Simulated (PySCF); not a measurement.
**A workflow on N2 (nitrogen)**

Aim: a series of 20 runs (PBE0-D4/def2-TZVP, CCSD(T)/def2-TZVPP, RI-MP2/def2-QZVPP, PBE-D4/def2-TZVPP, r2SCAN-D4/def2-TZVPP, B3LYP-D4/def2-TZVPP, PBE0-D4/def2-TZVPP, wB97M-V/def2-TZVPP, and more) of N2. The job is set up through a Python script.

Program for the calculation: PySCF 2.14.0.

**Measured values to compare with.**

NIST CCCBDB quotes, for the gas: vertical ionisation energy 15.58 eV.

How close the calculation comes is told below.

## 1. The structure to begin with

N2 has 2 atoms, charge 0, and is taken as a singlet. SMILES: `N#N`. All atoms were displaced at random from a relaxed shape. The run starts from this shape.

Bond lengths: N1–N2 1.159 Å.

## 2. A geometry optimisation at PBE0-D4/def2-TZVP (density fitting with def2-universal-jkfit) (run 1)

mol.xyz

```xyz
2

N      0.486529    -0.219549     0.261199
N     -0.502771     0.173972    -0.197315
```

calc.py

```python
from pyscf import gto, dft
from pyscf.geomopt.geometric_solver import kernel as optimise

mol = gto.M(
    atom='mol.xyz',
    basis='def2-tzvp',
    charge=0,
    verbose=3,
    max_memory=1860,
)

calc0 = dft.RKS(mol, xc='pbe0')
calc0 = calc0.density_fit(auxbasis='def2-universal-jkfit')
calc0.disp = 'd4'
calc0.max_cycle = 100
calc0.grids.level = 4
calc0.conv_tol = 1e-09
converged, mol_eq = optimise(calc0, maxsteps=100)
print('converged:', converged)
print(mol_eq.tostring())

calc0.reset(mol_eq)
mol = mol_eq
calc0.kernel()
e_tot = calc0.e_tot
print('E = %.10f Eh' % e_tot)
```

Command:

```
OMP_NUM_THREADS=1 python calc.py
```

What it wrote:

```text
maxiter                   100
[... 17 lines left out ...]
> Will converge when all 5 criteria are reached:
[... 15 lines left out ...]
converged SCF energy = -109.434492707485
[... 14 lines left out ...]
converged SCF energy = -109.446588162046
[... 23 lines left out ...]
Converged! =D
[... 1 line left out ...]
converged: True
N           0.45679408       -0.20772922        0.24735308
N          -0.47303608        0.16215222       -0.18346908
converged SCF energy = -109.446588164278
E = -109.4465881643 Eh
```

Run time: 6 s. Hardware: 1 thread of Arm Neoverse V2, shared host; peak memory 0.54 GiB.

Steps, from the record of the run:

```csv
step,energy from the first frame kept (eV),largest force (eV/Å)
0,0.0000,8.6981
1,-0.3291,0.0045
2,-0.3291,0.0011
```

After the run. Bond lengths: N1–N2 1.089 Å.

## 3. The harmonic vibrations at PBE0-D4/def2-TZVP (density fitting with def2-universal-jkfit) (run 2)

input.xyz

```xyz
2

N      0.000000     0.000000    -0.544748
N      0.000000     0.000000     0.544748
```

job.py

```python
import numpy
from pyscf import gto, dft, symm
from pyscf.hessian import thermo

mol = gto.M(
    atom='input.xyz',
    verbose=3,
    spin=0,
    max_memory=1860,
    charge=0,
    basis='def2-tzvp',
)

ks = dft.RKS(mol)
ks.xc = 'pbe0'
ks = ks.density_fit(auxbasis='def2-universal-jkfit')
ks.grids.level = 4
ks.conv_tol = 1e-09
ks.disp = 'd4'
ks.max_cycle = 100
ks.kernel()

energy = ks.e_tot
print('E(%s) = %.9f' % ('PBE0', energy))
hess = ks.Hessian().kernel()
modes = thermo.harmonic_analysis(mol, hess)
print('frequencies (1/cm)', numpy.round(modes['freq_wavenumber'], 1))
symm.geom.TOLERANCE = 1e-3  # for the symmetry number
th = thermo.thermo(ks, modes['freq_au'], 298.15, 101325)
thermo.dump_thermo(mol, th)
```

Command:

```
OMP_NUM_THREADS=1 python job.py
```

What it wrote:

```text
converged SCF energy = -109.446588245361
E(PBE0) = -109.446588245

WARN: DFTD4 does not support analytical Hessian, using finite difference.

WARN: Mole.unit (angstrom) is changed to Bohr

frequencies (1/cm) [2483.9]
temperature 298.1500 [K]
pressure 101325.00 [Pa]
Rotational constants [GHz] inf 60.79261 60.79261
Symmetry number 2
Zero-point energy (ZPE) 0.00566 [Eh]   14856.749 [J/mol]
                           tot       elec      trans        rot        vib
Entropy [J/mol/K]       191.332      0.000    150.310     41.021      0.001
Cv [J/mol/K]             20.794      0.000     12.472      8.314      0.007
Cp [J/mol/K]             29.108      0.000     20.786      8.314      0.007
Internal energy [J/mol]                      3718.434   2478.956  14856.935
Internal energy [Eh]   -109.43857  -109.44659
Enthalpy [J/mol]                             6197.391   2478.956  14856.935
Enthalpy [Eh]          -109.43762
Gibbs free energy [J/mol]                  -38617.619  -9751.453  14856.734
Gibbs free energy [Eh] -109.45935
```

Wall time 11 s (1 thread of Arm Neoverse V2, shared host); peak memory 0.73 GiB.

Run 3 isn't shown in full; the table further down has it.

## 4. The energy at RI-MP2/def2-QZVPP (density fitting with def2-universal-jkfit) (run 4)

mol.xyz

```xyz
2
N2
N      0.456794    -0.207729     0.247353
N     -0.473036     0.162152    -0.183469
```

run.py

```python
from pyscf import gto, scf, mp

system = gto.M(
    atom='mol.xyz',
    basis='def2-qzvpp',
    max_memory=1860,
    verbose=3,
    spin=0,
)

mf = scf.RHF(system)
mf = mf.density_fit(auxbasis='def2-universal-jkfit')
mf.conv_tol = 1e-10
mf.kernel()
if not mf.converged:
    mf = mf.newton().run(mf.mo_coeff, mf.mo_occ)

pt = mp.MP2(mf, frozen=2).density_fit().run()
e_final = pt.e_tot
print(f'total energy: {e_final:.8f} hartree')
```

Command:

```
OMP_NUM_THREADS=1 python run.py
```

What it wrote:

```text
converged SCF energy = -108.993709241879
E(DFRMP2) = -109.389821953098  E_corr = -0.396112711219021
E(SCS-DFRMP2) = -109.382142772402  E_corr = -0.388433530522749
total energy: -109.38982195 hartree
```

Wall time 0.7 s (1 thread of Arm Neoverse V2, shared host); peak memory 0.13 GiB.

Runs 5 to 19 aren't shown in full; the table further down has their settings and results.

## 5. The doublet cation: the energy at UB3LYP/6-31G(d) (spherical functions) (run 20)

start.xyz

```xyz
2

N      0.456794    -0.207729     0.247353
N     -0.473036     0.162152    -0.183469
```

calc.py

```python
from pyscf import gto, dft

mol = gto.M(
    atom='start.xyz',
    charge=1,
    spin=1,
    verbose=3,
    basis='6-31g*',
    max_memory=1860,
)

myscf = dft.UKS(mol, xc='b3lyp')
myscf.conv_tol = 1e-10
myscf.grids.level = 5
myscf.kernel()
if not myscf.converged:
    myscf = myscf.newton().run(myscf.mo_coeff, myscf.mo_occ)

e_final = myscf.e_tot
print('E(%s) = %.9f' % ('B3LYP', e_final))
```

Command:

```
OMP_NUM_THREADS=1 python calc.py
```

What it wrote:

```text
WARN: HOMO -0.392913681649139 >= LUMO -0.392913681649137

converged SCF energy = -108.94164512888  <S^2> = 0.75328379  2S+1 = 2.0032811
E(B3LYP) = -108.941645129
```

Wall time 2 s (1 thread of Arm Neoverse V2, shared host); peak memory 0.2 GiB.

## 6. The series

```csv
run,level,task,optimizer,partner,energy (Eh),dipole moment (D) of the reference,HOMO energy (eV),LUMO energy (eV),wall time
1,PBE0-D4/def2-TZVP (density fitting with def2-universal-jkfit),optimise,geomeTRIC,base,-109.446588,0.00,-12.18,-0.42,6 s
2,PBE0-D4/def2-TZVP (density fitting with def2-universal-jkfit),frequencies,–,base,-109.446588,0.00,-12.18,-0.42,11 s
3,CCSD(T)/def2-TZVPP,energy,–,base,-109.376936,0.00,-16.80,4.29,2.7 s
4,RI-MP2/def2-QZVPP (density fitting with def2-universal-jkfit),energy,–,base,-109.389822,0.00,-16.79,4.05,0.7 s
5,PBE-D4/def2-TZVPP,energy,–,base,-109.451871,0.00,-10.21,-1.77,2.2 s
6,r2SCAN-D4/def2-TZVPP,energy,–,base,-109.512170,0.00,-10.71,-1.50,4.5 s
7,B3LYP-D4/def2-TZVPP,energy,–,base,-109.573845,0.00,-11.93,-0.80,2.4 s
8,PBE0-D4/def2-TZVPP,energy,–,base,-109.446593,0.00,-12.18,-0.42,2.3 s
9,wB97M-V/def2-TZVPP,energy,–,base,-109.551962,0.00,-14.79,2.12,8.4 s
10,B2PLYP/def2-TZVPP,energy,–,base,-109.502858,0.00,-14.15,1.32,2.4 s
11,SVWN5/def2-TZVPP,energy,–,base,-108.690745,0.00,-10.37,-2.04,1.7 s
12,M06-2X/def2-TZVPP,energy,–,base,-109.535885,0.00,-13.92,0.99,4.5 s
13,B3LYP/6-31G* (spherical functions),energy,–,base,-109.519978,0.00,-11.59,-0.42,1.3 s
14,HF/STO-3G,energy,–,base,-107.493359,0.00,-14.74,7.75,0.56 s
15,UCCSD(T)/def2-TZVPP,energy,–,cation,-108.807418,–,-28.04,-14.21,9.3 s
16,UPBE-D4/def2-TZVPP,energy,–,cation,-108.886428,–,-22.59,-20.62,3.6 s
17,UB3LYP-D4/def2-TZVPP,energy,–,cation,-108.991698,–,-23.94,-19.80,4.2 s
18,UPBE0-D4/def2-TZVPP,energy,–,cation,-108.867852,–,-24.24,-19.35,3.9 s
19,U-wB97M-V/def2-TZVPP,energy,–,cation,-108.965271,–,-26.58,-17.19,13 s
20,UB3LYP/6-31G* (spherical functions),energy,–,cation,-108.941645,–,-24.02,-19.87,2 s
```

## 7. What came out

```
                                                               quantity          value
                                   doublet cation, run 20: total energy  -108.94165 Eh
             doublet cation, run 20: HOMO energy (highest over α and β)      -24.02 eV
              doublet cation, run 20: LUMO energy (lowest over α and β)      -19.87 eV
                                           doublet cation, run 20: ⟨S²⟩          0.753
 vertical ionisation energy (to the doublet cation), CCSD(T)/def2-TZVPP      15.497 eV
  vertical ionisation energy (to the doublet cation), PBE-D4/def2-TZVPP      15.386 eV
vertical ionisation energy (to the doublet cation), B3LYP-D4/def2-TZVPP      15.841 eV
 vertical ionisation energy (to the doublet cation), PBE0-D4/def2-TZVPP      15.748 eV
 vertical ionisation energy (to the doublet cation), wB97M-V/def2-TZVPP      15.965 eV
       vertical ionisation energy (to the doublet cation), B3LYP/6-31G*      15.737 eV
```

What this shows: At CCSD(T)/def2-TZVPP: the vertical ionisation energy comes to 15.50 eV (357 kcal/mol). The measured vertical value is 15.58 eV (NIST CCCBDB): this level is 0.08 eV (0.5 %) too low. At PBE-D4/def2-TZVPP: removing an electron at fixed nuclei costs 15.39 eV (1485 kJ/mol). −ε(HOMO) before ionisation, 10.21 eV, is 5.17 eV below this ionisation energy. The measured vertical value is 15.58 eV (NIST CCCBDB): this level is 0.19 eV (1.2 %) too low. At B3LYP-D4/def2-TZVPP: the vertical ionisation energy comes to 15.84 eV (365 kcal/mol). Totals of different functionals can't be ranked against each other. In run 14 the basis is minimal, so the values are rough. All runs together took 87 s, the longest 13 s.
